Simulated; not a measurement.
Q: GaSe in space group P6_3/mmc (No. 194; Ga on 4f, Se on 4f) is relaxed with LDA (plane waves, PAW). What lattice parameters of the conventional cell result?

A: a = 3.711 Å, c = 15.739 Å.

Q: Give the free coordinates with the occupied sites.

A: In one choice of origin and axes:

| atom | site | symmetry | x | y | z |
|---|---|---|---|---|---|
| Ga | 4f | 3m. | 0.3333 | 0.6667 | 0.1736 |
| Se | 4f | 3m. | 0.6667 | 0.3333 | 0.0997 |

Q: Is it a metal or does it have a gap at this level?

A: A gap of 0.85 eV, direct.

Measured, for comparison: gap (eV) 2.02 [temperature not stated; as given in Sangtae Kim, Miso Lee, Changho Hong et al., Scientific Data (2020), doi:10.1038/s41597-020-00723-8] against 0.85. The calculation is for a static lattice.

The LDA relaxation kept the symmetry of its start. A crystal of weakly bound layers computed without a dispersion correction: the cell and the soft elastic constants depend strongly on that. Spin–orbit coupling is left out wherever it is not named.

Potentials: the later of the program's two PAW sets.
